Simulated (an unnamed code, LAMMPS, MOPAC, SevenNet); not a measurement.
**Fluorite CaF2, lattice constant a**

Reference value: 5.466 Å (measured, temperature not stated, no zero-point or thermal correction; as tabulated in Råsander and Moram (2015), arXiv:1505.02379).

Question: What do ionic model grimes-caf2, PM6 semi-empirical Hartree-Fock (MOPAC), SevenNet-l3i5, LDA, PBE, r²SCAN, HSE06 give, and how far is each from the reference?

Answer: 
| level (code) | value (Å) | difference (%) |
|---|---|---|
| ionic model grimes-caf2 (rigid ions, LAMMPS) | 5.492 | +0.48 |
| PM6 semi-empirical Hartree-Fock (MOPAC) (MOPAC) | 5.672 | +3.77 |
| SevenNet-l3i5 (SevenNet) | 5.511 | +0.82 |
| LDA (unnamed code) | 5.326 | -2.56 |
| PBE (unnamed code) | 5.511 | +0.82 |
| r²SCAN (unnamed code) | 5.439 | -0.49 |
| HSE06 (unnamed code) | 5.468 | +0.04 |

Leaving aside ionic model grimes-caf2, which can be fitted to such values or carry a doubt: The reference's temperature isn't stated, so close values are not ranked against it. Off by more than 1.25 % (a bound picked here): PM6 semi-empirical Hartree-Fock (MOPAC) (+3.77 %), LDA (-2.56 %).

The reference has no zero-point or thermal correction, while the calculations are for a static lattice, so the differences are not the levels' errors alone. A static lattice is as a rule a little smaller than the measured one.  PM6 semi-empirical Hartree-Fock (MOPAC): the method was fitted mainly to molecules. PM6 semi-empirical Hartree-Fock (MOPAC): the run uses a supercell at the zone centre in place of a k mesh. Cutoffs and k meshes differ between the levels. The unnamed code's density-functional and Hartree–Fock values are scalar-relativistic unless marked +SOC, with PAW data made under PBE.

Empirical potentials (ionic model grimes-caf2) are fitted to chosen data, which need not cover the solid at hand: agreement can be built in, and what lay outside the fit can be far off. Machine-learned potentials (SevenNet-l3i5) are trained on DFT data, which may include these solids.

Differences are worked out from the printed values.

The unnamed code is a first-principles code.
